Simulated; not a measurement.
**AlBH2 (singlet): inputs that go wrong at angle Al2–B1–H3 = 139.8°**

3 inputs are run for AlBH2 (singlet) as typed; the log has to tell whether the result can be used and what must change.

Program: an electronic-structure code, Gaussian basis. Level of theory: the settings change from run to run. These are calculated values, not measurements.

6 further runs of the same task are left out: 1 for a mislabelled method, 4 that didn't finish, 1 set aside as unsound or not needed.

## Step 1: What is computed

The geometry derives from a PBE0/def2-TZVP stationary point (not a proven minimum). One angle is set to the value named; bond lengths are kept.

4 atoms, charge 0, spin multiplicity 1.

Atoms are counted from 1 here; the program's logs count them from 0.

Bond lengths: B1–Al2 2.055 Å, B1–H3 1.197 Å, Al2–H4 1.595 Å. Angles: Al2–B1–H3 139.8°, B1–Al2–H4 128.5°.

As a file:

```
atom    x (Å)     y (Å)     z (Å)
  B1  0.00000  -0.23658   1.42737
 Al2  0.00000   0.11634  -0.59703
  H3  0.00000   0.36678   2.46138
  H4  0.00000  -0.94345  -1.78916
```

## Step 2: Attempt 1

Input file in.yaml:

```yaml
crystal:
  periodic: [false, false, false]
  atoms:
    - {symbol: B, position_ang: [0.000000, -0.236581, 1.427367]}
    - {symbol: Al, position_ang: [0.000000, 0.116336, -0.597031]}
    - {symbol: H, position_ang: [0.000000, 0.366780, 2.461377]}
    - {symbol: H, position_ang: [0.000000, -0.943450, -1.789164]}
basis:
  gaussian: {orbitals: 6-31G}
hamiltonian: {xc: r2scan}
correlation: {active_space: {window: {electrons: 2, orbitals: 2}}}
```

Started as:

```console
> dft run in.yaml --threads 1 --pin off --events-out ev --progress --plain --max-ram 2393MiB
```

Standard output:

```text
Error: invalid value for `correlation.active_space`: it starts from restricted Hartree–Fock orbitals; set hamiltonian.xc: hf without magnetization.spin_polarized
```

Wall time 0.03 s (1 thread of Intel Xeon Platinum 8259CL at 2.50GHz, shared host).

**Diagnosis.** The run was refused. An active space is asked on a functional's orbitals. Cure: start from Hartree-Fock.

## Step 3: Attempt 2

Input file in.yaml:

```yaml
crystal:
  periodic: [false, false, false]
  atoms:
    - {symbol: B, position_ang: [0.000000, -0.236581, 1.427367]}
    - {symbol: Al, position_ang: [0.000000, 0.116336, -0.597031]}
    - {symbol: H, position_ang: [0.000000, 0.366780, 2.461377]}
    - {symbol: H, position_ang: [0.000000, -0.943450, -1.789164]}
basis:
  gaussian: {orbitals: 6-31G, fitting: {mean_field: def2-universal-jkfit}}
magnetization: {spin_polarized: false}
correlation: {method: sc_nevpt2, electrons: all}
```

Launched as before.

Standard output:

```text
Error: this correlation method needs an active space: name one as the reference
```

Run time: 0.03 s. Hardware: 1 thread of Intel Xeon Platinum 8259CL at 2.50GHz, shared host.

Diagnosis: The run was refused. This method needs an active space and has none. To mend it, add an active_space block.

## Step 4: Attempt 3

Input file in.yaml:

```yaml
crystal:
  periodic: [false, false, false]
  atoms:
    - {symbol: B, position_ang: [0.000000, -0.236581, 1.427367]}
    - {symbol: Al, position_ang: [0.000000, 0.116336, -0.597031]}
    - {symbol: H, position_ang: [0.000000, 0.366780, 2.461377]}
    - {symbol: H, position_ang: [0.000000, -0.943450, -1.789164]}
basis:
  gaussian: {orbitals: 6-31G}
magnetization: {spin_polarized: false, initial_magnetization: 8}
hamiltonian: {xc: hf}
output: {forces: true, orbitals: {seedname: orbitals}}
```

The command is unchanged.

Standard output, cut to the lines that bear on the results:

```text
Functional definition: HF
  name "HF"
  cite "Fock, Z. Phys. 61, 126 (1930) doi:10.1007/BF01340294"
  parent pbe
[...]
328 factors; integrals over basis functions are off by at most 2.5e-4 eV
[...]
mean field -7264.88637654 eV, -266.9796500208 hartree, gradient 3.0e-5 eV, S^2 20.000000; 0 other end points of the search recorded, 0 dependent functions left out
[...]
reference -7264.88637654 eV, -266.9796500208 hartree; 14, 6 occupied and 12, 20 virtual orbitals, 328 factors
Total energy: -7264.88637654 eV, -266.9796500208 hartree
Atom 0 at     0.000000    -0.236581     1.427367 Å, force    -0.000000    -3.310491     0.386175 eV/Å
Atom 1 at     0.000000     0.116336    -0.597031 Å, force     0.000000     2.698500    -1.254317 eV/Å
Atom 2 at     0.000000     0.366780     2.461377 Å, force     0.000000     3.353631     6.014020 eV/Å
Atom 3 at     0.000000    -0.943450    -1.789164 Å, force     0.000000    -2.741640    -5.145879 eV/Å
Dipole moment:     0.000000     0.113025     0.404653 e Å
```

Run time: 0.69 s. Hardware: 1 thread of Intel Xeon Platinum 8259CL at 2.50GHz, shared host.

What is wrong: The run converged, which proves nothing about the input. Far too many unpaired electrons are asked for. Its energy belongs to the state of multiplicity 9, not to the singlet that was meant. To mend it, set initial_magnetization to that of the wanted state.

## Step 5: How the runs ended

```
attempt              level      ended                                                cause    time
      1  CASSCF(2,2)/6-31G    refused  an active space is asked on a functional's orbitals  0.03 s
      2  'sc_nevpt2'/6-31G    refused       this method needs an active space and has none  0.03 s
      3           HF/6-31G  converged        far too many unpaired electrons are asked for  0.69 s
```

2 refused, 1 converged. The input that converges on a wrong geometry or spin is the dangerous one: no error points at it, so geometry and ⟨S²⟩ have to be checked.
